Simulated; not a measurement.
# BH₄ (doublet): correlated methods under varied settings at distance B1–H5 = 2.286 Å

What do other methods and options give for BH₄ (doublet) at this geometry, and how long do they take?

Method: the settings change from run to run; program: unnamed code, Gaussian basis.

21 further runs of the same task are left out: 13 that didn't finish, 8 set aside as unsound or not needed.

### Step 1. The geometry

The geometry derives from a PBE0/def2-TZVP stationary point (not a proven minimum). One bond is set to the value named and the two fragments are kept rigid.

5 atoms, charge 0, spin multiplicity 2.

Atoms are counted from 1 here; the program's logs count them from 0.

Bond lengths: B1–H2 1.220 Å, B1–H3 1.220 Å, B1–H4 1.220 Å. Angles: H2–B1–H3 96.8°, H2–B1–H4 96.8°, H3–B1–H4 139.9°.

### Step 2. MRCISD+Q(relaxed)(5,4)/def2-SVP

The input, in.yaml:

```yaml
crystal:
  periodic: [false, false, false]
  atoms:
    - {symbol: B, position_ang: [-0.025051, 0.048236, 0.047775]}
    - {symbol: H, position_ang: [0.389634, 0.860732, 0.858428]}
    - {symbol: H, position_ang: [-0.449378, -0.759457, 0.858236]}
    - {symbol: H, position_ang: [-0.437863, 0.856883, -0.767668]}
    - {symbol: H, position_ang: [0.766299, -1.475533, -1.461426]}
basis:
  gaussian: {orbitals: def2-SVP}
magnetization: {spin_polarized: false, initial_magnetization: 1}
correlation: {method: fic_mrcisd_q_relaxed, electrons: valence, active_space: {window: {electrons: 5, orbitals: 4}}}
accuracy: high
```

The run is started by

```sh
dft run in.yaml --threads 1 --pin off --events-out ev --progress --plain --max-ram 2393MiB
```

Log:

```text
Functional definition: HF
  name "HF"
  cite "Fock, Z. Phys. 61, 126 (1930) doi:10.1007/BF01340294"
  parent pbe
  exchange = exact_x
  correlation = 0
743 factors; integrals over basis functions are off by at most 3.3e-9 eV
mean field evaluation 1: about -728.0308 eV, gradient 1.1e1 eV
mean field evaluation 2: about -728.0302 eV, gradient 1.1e1 eV
mean field evaluation 4: about -729.7040 eV, gradient 1.9e0 eV
mean field evaluation 8: about -729.7350 eV, gradient 1.1e-3 eV
mean field evaluation 16: about -729.1233 eV, gradient 7.4e0 eV
mean field -729.73502863 eV, -26.8172676701 hartree, gradient 2.1e-8 eV, S^2 0.750000; 1 other end points of the search recorded, 0 dependent functions left out
reference -729.73502863 eV, -26.8172676701 hartree; 5, 4 occupied and 29, 30 virtual orbitals, 743 factors
state -730.16459786 eV, -26.8330540481 hartree
contracted CI cycle   1: correlation 0.00000000 eV, 0.0000000000 hartree, residual 1.37e1 eV
contracted CI cycle   2: correlation -2.70006700 eV, -0.0992256320 hartree, residual 2.60e0 eV
contracted CI cycle   3: correlation -2.80751857 eV, -0.1031744043 hartree, residual 9.54e-1 eV
contracted CI cycle   4: correlation -2.82420861 eV, -0.1037877519 hartree, residual 3.86e-1 eV
contracted CI cycle   5: correlation -2.82757067 eV, -0.1039113055 hartree, residual 1.82e-1 eV
contracted CI cycle   6: correlation -2.82840952 eV, -0.1039421326 hartree, residual 9.94e-2 eV
contracted CI cycle   7: correlation -2.82863503 eV, -0.1039504199 hartree, residual 5.10e-2 eV
contracted CI cycle   8: correlation -2.82869588 eV, -0.1039526561 hartree, residual 2.17e-2 eV
contracted CI cycle   9: correlation -2.82870651 eV, -0.1039530469 hartree, residual 9.86e-3 eV
contracted CI cycle  10: correlation -2.82870889 eV, -0.1039531344 hartree, residual 5.33e-3 eV
contracted CI cycle  11: correlation -2.82870956 eV, -0.1039531590 hartree, residual 2.72e-3 eV
contracted CI cycle  12: correlation -2.82870972 eV, -0.1039531650 hartree, residual 1.31e-3 eV
contracted CI cycle  13: correlation -2.82870976 eV, -0.1039531663 hartree, residual 5.77e-4 eV
contracted CI cycle  14: correlation -2.82870977 eV, -0.1039531666 hartree, residual 2.55e-4 eV
contracted CI cycle  15: correlation -2.82870977 eV, -0.1039531666 hartree, residual 1.17e-4 eV
contracted CI cycle  16: correlation -2.82870977 eV, -0.1039531666 hartree, residual 5.79e-5 eV
contracted CI cycle  17: correlation -2.82870977 eV, -0.1039531666 hartree, residual 2.57e-5 eV
contracted CI cycle  18: correlation -2.82870977 eV, -0.1039531666 hartree, residual 1.07e-5 eV
contracted CI cycle  19: correlation -2.82870977 eV, -0.1039531666 hartree, residual 4.36e-6 eV
contracted CI cycle  20: correlation -2.82870977 eV, -0.1039531666 hartree, residual 1.76e-6 eV
state -730.16459786 eV, -26.8330540481 hartree; corrected -733.14751867 eV, -26.9426743660 hartree
Total energy: -733.14751867 eV, -26.9426743660 hartree
```

It took 0.93 s on 1 thread of Arm Neoverse V2, shared host.

From the report: 24 determinants; active occupations 2.00, 1.98, 1.00, 0.02.

### Step 3. CCSD(T)/6-31G

in.yaml: that of step 2 with these lines changed.

```diff
@@ -9,5 +9,6 @@
 basis:
-  gaussian: {orbitals: def2-SVP}
+  gaussian: {orbitals: 6-31G}
 magnetization: {spin_polarized: false, initial_magnetization: 1}
-correlation: {method: fic_mrcisd_q_relaxed, electrons: valence, active_space: {window: {electrons: 5, orbitals: 4}}}
-accuracy: high
+hamiltonian: {xc: {name: PBE0}}
+correlation: {method: ccsd_t, electrons: outside_noble_gas}
+output: {forces: true}
```

Same command.

Log:

```text
Functional definition: PBE0
  name "PBE0"
  cite "Adamo & Barone, J. Chem. Phys. 110, 6158 (1999) doi:10.1063/1.478522"
  cite "Perdew, Burke & Ernzerhof, Phys. Rev. Lett. 77, 3865 (1996) doi:10.1103/PhysRevLett.77.3865"
  parent pbe
  parameter a = 0.25
  parameter kappa = 0.804
  parameter beta = 0.06672455060314922
  exchange = (1 - a)*pbe_x(kappa = kappa, mu = beta*pi^2/3) + a*exact_x
  correlation = pbe_c(beta = beta)
254 factors; integrals over basis functions are off by at most 2.6e-4 eV
mean field evaluation 1: about -733.5538 eV, gradient 1.3e1 eV
mean field evaluation 2: about -733.5413 eV, gradient 1.3e1 eV
mean field evaluation 4: about -734.7039 eV, gradient 4.6e0 eV
mean field evaluation 8: about -734.9488 eV, gradient 3.1e-1 eV
mean field evaluation 16: about -734.9496 eV, gradient 4.5e-5 eV
mean field -734.94960590 eV, -27.0088998503 hartree, gradient 3.5e-6 eV, S^2 0.750000; 0 other end points of the search recorded, 0 dependent functions left out
1 core orbitals not correlated: weight in the atoms' cores, before any rotation towards them, 1.000 or more for the frozen orbitals, at most 0.000 for the correlated occupied ones
reference -729.70581725 eV, -26.8161941716 hartree; 4, 3 occupied and 12, 13 virtual orbitals, 254 factors
second order -1.65323696 eV of doubles, -0.10426217 eV of singles
cycle   1  -2.11586477 eV  change   -3.6e-1 eV  update   4.7e-2
cycle   2  -2.27670967 eV  change   -1.6e-1 eV  update   1.9e-2
cycle   3  -2.28444692 eV  change   -7.7e-3 eV  update   5.5e-3
cycle   4  -2.28608662 eV  change   -1.6e-3 eV  update   3.1e-3
cycle   5  -2.28643898 eV  change   -3.5e-4 eV  update   2.2e-3
cycle   6  -2.28689064 eV  change   -4.5e-4 eV  update   1.1e-3
cycle   7  -2.28734599 eV  change   -4.6e-4 eV  update   4.5e-4
cycle   8  -2.28737952 eV  change   -3.4e-5 eV  update   2.5e-4
cycle   9  -2.28735591 eV  change    2.4e-5 eV  update   1.2e-4
cycle  10  -2.28739556 eV  change   -4.0e-5 eV  update   3.7e-5
cycle  11  -2.28740054 eV  change   -5.0e-6 eV  update   1.4e-5
cycle  12  -2.28740110 eV  change   -5.6e-7 eV  update   7.8e-6
cycle  13  -2.28739669 eV  change    4.4e-6 eV  update   4.2e-6
cycle  14  -2.28739716 eV  change   -4.7e-7 eV  update   1.8e-6
cycle  15  -2.28739808 eV  change   -9.2e-7 eV  update   5.5e-7
perturbative correction -0.03107441 eV, -0.0011419636 hartree
the calculation of the forces begins
mean field evaluation 32: about -729.7058 eV, gradient 5.8e0 eV
Total energy: -732.02428974 eV, -26.9013964642 hartree
Atom 0 at    -0.025051     0.048236     0.047775 Å, force    -1.442425     2.571393     2.546051 eV/Å
Atom 1 at     0.389634     0.860732     0.858428 Å, force     1.396767    -0.092741    -0.082303 eV/Å
Atom 2 at    -0.449378    -0.759457     0.858236 Å, force     0.014519    -1.103096    -1.457094 eV/Å
Atom 3 at    -0.437863     0.856883    -0.767668 Å, force     0.011950    -1.463670    -1.094386 eV/Å
Atom 4 at     0.766299    -1.475533    -1.461426 Å, force     0.019188     0.088114     0.087731 eV/Å
Dipole moment:     0.100597    -0.096768    -0.095486 e Å
```

It took 0.87 s on 1 thread of Arm Neoverse V2, shared host.

From the report: correlation -2.3185 eV; T1 0.023; largest double amplitude 0.05. The orbitals are Kohn-Sham ones, so correlation energy and T1 don't compare with those on Hartree-Fock orbitals.

### Step 4. CCSDT on UHF/STO-3G

in.yaml: that of step 3 with these lines changed.

```diff
@@ -9,6 +9,5 @@
 basis:
-  gaussian: {orbitals: 6-31G}
-magnetization: {spin_polarized: false, initial_magnetization: 1}
-hamiltonian: {xc: {name: PBE0}}
-correlation: {method: ccsd_t, electrons: outside_noble_gas}
-output: {forces: true}
+  gaussian: {orbitals: STO-3G}
+magnetization: {spin_polarized: true, initial_magnetization: 1}
+correlation: {method: ccsdt, electrons: outside_noble_gas}
+accuracy: high
```

Launched as before.

Log:

```text
Functional definition: HF
  name "HF"
  cite "Fock, Z. Phys. 61, 126 (1930) doi:10.1007/BF01340294"
  parent pbe
  exchange = exact_x
  correlation = 0
125 factors; integrals over basis functions are off by at most 5.8e-9 eV
mean field evaluation 1: about -718.6913 eV, gradient 9.9e0 eV
mean field evaluation 2: about -718.7025 eV, gradient 9.9e0 eV
mean field evaluation 4: about -720.2777 eV, gradient 8.5e-1 eV
mean field evaluation 8: about -720.2935 eV, gradient 2.2e-2 eV
mean field evaluation 16: about -720.0496 eV, gradient 3.5e0 eV
mean field -720.29352639 eV, -26.4702988623 hartree, gradient 2.0e-8 eV, S^2 0.753325; 0 other end points of the search recorded, 0 dependent functions left out
1 core orbitals not correlated: weight in the atoms' cores, before any rotation towards them, 1.000 or more for the frozen orbitals, at most 0.000 for the correlated occupied ones
reference -720.29352639 eV, -26.4702988623 hartree; 4, 3 occupied and 4, 5 virtual orbitals, 125 factors
second order -1.13462571 eV of doubles, -0.00000000 eV of singles
cycle   1  -1.48540796 eV  change   -3.5e-1 eV  update   4.7e-2
cycle   2  -1.68374061 eV  change   -2.0e-1 eV  update   1.9e-2
cycle   3  -1.69240519 eV  change   -8.7e-3 eV  update   4.8e-3
cycle   4  -1.69555359 eV  change   -3.1e-3 eV  update   3.0e-3
cycle   5  -1.69536253 eV  change    1.9e-4 eV  update   2.1e-3
cycle   6  -1.69765795 eV  change   -2.3e-3 eV  update   9.8e-4
cycle   7  -1.69738734 eV  change    2.7e-4 eV  update   4.1e-4
cycle   8  -1.69776386 eV  change   -3.8e-4 eV  update   1.7e-4
cycle   9  -1.69758995 eV  change    1.7e-4 eV  update   5.7e-5
cycle  10  -1.69763105 eV  change   -4.1e-5 eV  update   1.4e-5
cycle  11  -1.69763097 eV  change    8.3e-8 eV  update   4.1e-6
cycle  12  -1.69762980 eV  change    1.2e-6 eV  update   2.5e-6
cycle  13  -1.69762974 eV  change    6.0e-8 eV  update   8.6e-7
cycle  14  -1.69762982 eV  change   -8.2e-8 eV  update   3.0e-7
cycle  15  -1.69762987 eV  change   -4.5e-8 eV  update   1.1e-7
cycle  16  -1.69762979 eV  change    7.6e-8 eV  update   5.4e-8
cycle  17  -1.69762982 eV  change   -3.4e-8 eV  update   3.1e-8
cycle  18  -1.69762979 eV  change    3.8e-8 eV  update   1.7e-8
cycle  19  -1.69762984 eV  change   -5.5e-8 eV  update   2.7e-8
cycle  20  -1.69762987 eV  change   -2.5e-8 eV  update   1.1e-8
cycle  21  -1.69762987 eV  change   -1.8e-9 eV  update   3.8e-9
cycle  22  -1.69762987 eV  change  -2.4e-10 eV  update   1.8e-9
cycle  23  -1.69762987 eV  change   8.7e-10 eV  update  8.7e-10
cycle  24  -1.69762987 eV  change   9.1e-10 eV  update  4.6e-10
cycle  25  -1.69762987 eV  change   2.7e-10 eV  update  2.0e-10
Total energy: -721.99115625 eV, -26.5326856092 hartree
```

Run time: 0.54 s. Hardware: 1 thread of Arm Neoverse V2, shared host.

From the report: ⟨S²⟩ of the determinant 0.753 (pure doublet: 0.75); correlation -1.6976 eV; T1 0.006; largest double amplitude 0.07.

### Step 5. MRCISD+Q(3,7)/6-31G

in.yaml: that of step 4 with these lines changed.

```diff
@@ -9,5 +9,4 @@
 basis:
-  gaussian: {orbitals: STO-3G}
-magnetization: {spin_polarized: true, initial_magnetization: 1}
-correlation: {method: ccsdt, electrons: outside_noble_gas}
-accuracy: high
+  gaussian: {orbitals: 6-31G}
+magnetization: {spin_polarized: false, initial_magnetization: 1}
+correlation: {method: fic_mrcisd_q, electrons: valence, active_space: {window: {electrons: 3, orbitals: 7}}}
```

Same command.

Log:

```text
Functional definition: HF
  name "HF"
  cite "Fock, Z. Phys. 61, 126 (1930) doi:10.1007/BF01340294"
  parent pbe
  exchange = exact_x
  correlation = 0
254 factors; integrals over basis functions are off by at most 2.6e-4 eV
mean field evaluation 1: about -728.4181 eV, gradient 9.8e0 eV
mean field evaluation 2: about -728.4138 eV, gradient 9.8e0 eV
mean field evaluation 4: about -729.8355 eV, gradient 1.5e0 eV
mean field evaluation 8: about -729.8562 eV, gradient 7.1e-4 eV
mean field -729.85616895 eV, -26.8217194947 hartree, gradient 1.5e-6 eV, S^2 0.750000; 0 other end points of the search recorded, 0 dependent functions left out
reference -729.85616895 eV, -26.8217194947 hartree; 5, 4 occupied and 12, 13 virtual orbitals, 254 factors
state -730.40817904 eV, -26.8420054913 hartree
contracted CI cycle   1: correlation 0.00000000 eV, 0.0000000000 hartree, residual 8.82e0 eV
contracted CI cycle   2: correlation -1.49146421 eV, -0.0548102986 hartree, residual 1.75e0 eV
contracted CI cycle   3: correlation -1.56846229 eV, -0.0576399260 hartree, residual 5.47e-1 eV
contracted CI cycle   4: correlation -1.57533852 eV, -0.0578926229 hartree, residual 1.78e-1 eV
contracted CI cycle   5: correlation -1.57611928 eV, -0.0579213153 hartree, residual 6.87e-2 eV
contracted CI cycle   6: correlation -1.57622426 eV, -0.0579251731 hartree, residual 2.58e-2 eV
contracted CI cycle   7: correlation -1.57623947 eV, -0.0579257319 hartree, residual 1.05e-2 eV
contracted CI cycle   8: correlation -1.57624187 eV, -0.0579258204 hartree, residual 4.37e-3 eV
contracted CI cycle   9: correlation -1.57624230 eV, -0.0579258362 hartree, residual 1.56e-3 eV
contracted CI cycle  10: correlation -1.57624236 eV, -0.0579258382 hartree, residual 5.18e-4 eV
state -730.40817904 eV, -26.8420054913 hartree; corrected -732.04477731 eV, -26.9021493684 hartree
Total energy: -732.04477731 eV, -26.9021493684 hartree
```

Run time: 1.1 s. Hardware: 1 thread of Arm Neoverse V2, shared host.

From the report: 96 determinants; active occupations 1.97, 1.00, 0.02, 0.00, 0.00, 0.00, 0.00.

### Step 6. NEVPT2(3,5)/6-31G

in.yaml: that of step 5 with these lines changed.

```diff
@@ -11,2 +11,2 @@
 magnetization: {spin_polarized: false, initial_magnetization: 1}
-correlation: {method: fic_mrcisd_q, electrons: valence, active_space: {window: {electrons: 3, orbitals: 7}}}
+correlation: {method: sc_nevpt2, electrons: valence, active_space: {window: {electrons: 3, orbitals: 5}}}
```

Same command.

Log:

```text
Functional definition: HF
  name "HF"
  cite "Fock, Z. Phys. 61, 126 (1930) doi:10.1007/BF01340294"
  parent pbe
  exchange = exact_x
  correlation = 0
254 factors; integrals over basis functions are off by at most 2.6e-4 eV
mean field evaluation 1: about -728.4181 eV, gradient 9.8e0 eV
mean field evaluation 2: about -728.4138 eV, gradient 9.8e0 eV
mean field evaluation 4: about -729.8355 eV, gradient 1.5e0 eV
mean field evaluation 8: about -729.8562 eV, gradient 7.1e-4 eV
mean field -729.85616895 eV, -26.8217194947 hartree, gradient 1.5e-6 eV, S^2 0.750000; 0 other end points of the search recorded, 0 dependent functions left out
reference -729.85616895 eV, -26.8217194947 hartree; 5, 4 occupied and 12, 13 virtual orbitals, 254 factors
state -730.39680444 eV, -26.8415874825 hartree
state -730.39680444 eV, -26.8415874825 hartree; corrected -731.57948682 eV, -26.8850502581 hartree
Total energy: -731.57948682 eV, -26.8850502581 hartree
```

Wall time 0.21 s (1 thread of Arm Neoverse V2, shared host).

From the report: 50 determinants; active occupations 1.97, 1.00, 0.02, 0.00, 0.00.

### Step 7. HF/STO-3G

in.yaml: that of step 6 with these lines changed.

```diff
@@ -9,4 +9,6 @@
 basis:
-  gaussian: {orbitals: 6-31G}
+  gaussian: {orbitals: STO-3G, fitting: {mean_field: def2-universal-jkfit}}
 magnetization: {spin_polarized: false, initial_magnetization: 1}
-correlation: {method: sc_nevpt2, electrons: valence, active_space: {window: {electrons: 3, orbitals: 5}}}
+hamiltonian: {xc: hf}
+accuracy: high
+output: {forces: true, orbitals: {seedname: orbitals}}
```

Same command.

Log:

```text
Functional definition: HF
  name "HF"
  cite "Fock, Z. Phys. 61, 126 (1930) doi:10.1007/BF01340294"
  parent pbe
  exchange = exact_x
  correlation = 0
147 factors; integrals over basis functions are off by at most 7.3e-3 eV
mean field evaluation 1: about -718.7333 eV, gradient 1.2e1 eV
mean field evaluation 2: about -720.1997 eV, gradient 3.2e0 eV
mean field evaluation 4: about -720.2884 eV, gradient 3.7e-1 eV
mean field evaluation 8: about -673.6795 eV, gradient 3.8e1 eV
mean field -720.29042283 eV, -26.4701848087 hartree, gradient 2.7e-8 eV, S^2 0.750000; 0 other end points of the search recorded, 0 dependent functions left out
the calculation of the forces begins
reference -720.29042283 eV, -26.4701848087 hartree; 5, 4 occupied and 4, 5 virtual orbitals, 147 factors
Total energy: -720.29042283 eV, -26.4701848087 hartree
Atom 0 at    -0.025051     0.048236     0.047775 Å, force    -2.218589     4.929027     4.884319 eV/Å
Atom 1 at     0.389634     0.860732     0.858428 Å, force     1.368232    -1.333362    -1.315828 eV/Å
Atom 2 at    -0.449378    -0.759457     0.858236 Å, force     0.401435    -0.507577    -3.131169 eV/Å
Atom 3 at    -0.437863     0.856883    -0.767668 Å, force     0.382703    -3.136886    -0.486301 eV/Å
Atom 4 at     0.766299    -1.475533    -1.461426 Å, force     0.066220     0.048797     0.048979 eV/Å
Dipole moment:     0.132700    -0.145484    -0.143689 e Å
```

Run time: 0.06 s. Hardware: 1 thread of Arm Neoverse V2, shared host.

### Step 8. BCCD on ROHF/6-31G

in.yaml: that of step 7 with these lines changed.

```diff
@@ -9,6 +9,5 @@
 basis:
-  gaussian: {orbitals: STO-3G, fitting: {mean_field: def2-universal-jkfit}}
+  gaussian: {orbitals: 6-31G}
 magnetization: {spin_polarized: false, initial_magnetization: 1}
-hamiltonian: {xc: hf}
-accuracy: high
-output: {forces: true, orbitals: {seedname: orbitals}}
+correlation: {method: bccd, electrons: valence}
+scf: {lower_state_search: full}
```

Launched as before.

Log:

```text
Functional definition: HF
  name "HF"
  cite "Fock, Z. Phys. 61, 126 (1930) doi:10.1007/BF01340294"
  parent pbe
  exchange = exact_x
  correlation = 0
254 factors; integrals over basis functions are off by at most 2.6e-4 eV
mean field evaluation 1: about -728.4181 eV, gradient 9.8e0 eV
mean field evaluation 2: about -728.4138 eV, gradient 9.8e0 eV
mean field evaluation 4: about -729.8355 eV, gradient 1.5e0 eV
mean field evaluation 8: about -729.8562 eV, gradient 7.1e-4 eV
mean field evaluation 16: about -729.8599 eV, gradient 1.8e-1 eV
mean field evaluation 32: about -729.8562 eV, gradient 1.7e-6 eV
mean field evaluation 64: about -725.7445 eV, gradient 2.6e-1 eV
mean field -729.85616895 eV, -26.8217194947 hartree, gradient 1.5e-6 eV, S^2 0.750000; 3 other end points of the search recorded, 0 dependent functions left out
1 core orbitals not correlated: weight in the atoms' cores, before any rotation towards them, 1.000 or more for the frozen orbitals, at most 0.000 for the correlated occupied ones
reference -729.85616895 eV, -26.8217194947 hartree; 4, 3 occupied and 12, 13 virtual orbitals, 254 factors
second order -1.60160042 eV of doubles, -0.00471738 eV of singles
cycle   1  -1.97862057 eV  change   -3.7e-1 eV  update   4.7e-2
cycle   2  -2.13811795 eV  change   -1.6e-1 eV  update   2.0e-2
cycle   3  -2.14877049 eV  change   -1.1e-2 eV  update   8.3e-3
cycle   4  -2.15049669 eV  change   -1.7e-3 eV  update   5.5e-3
cycle   5  -2.15124121 eV  change   -7.4e-4 eV  update   2.9e-3
cycle   6  -2.15144781 eV  change   -2.1e-4 eV  update   1.1e-3
cycle   7  -2.15187572 eV  change   -4.3e-4 eV  update   5.7e-4
cycle   8  -2.15210879 eV  change   -2.3e-4 eV  update   3.5e-4
cycle   9  -2.15213331 eV  change   -2.5e-5 eV  update   1.5e-4
cycle  10  -2.15220784 eV  change   -7.5e-5 eV  update   4.8e-5
cycle  11  -2.15222345 eV  change   -1.6e-5 eV  update   2.4e-5
cycle  12  -2.15222469 eV  change   -1.2e-6 eV  update   1.1e-5
cycle  13  -2.15221649 eV  change    8.2e-6 eV  update   4.8e-6
Total energy: -732.00838544 eV, -26.9008119919 hartree
```

Run time: 0.3 s. Hardware: 1 thread of Arm Neoverse V2, shared host.

From the report: correlation -2.1522 eV; largest double amplitude 0.05.

(Continued in part 2 of 2.)
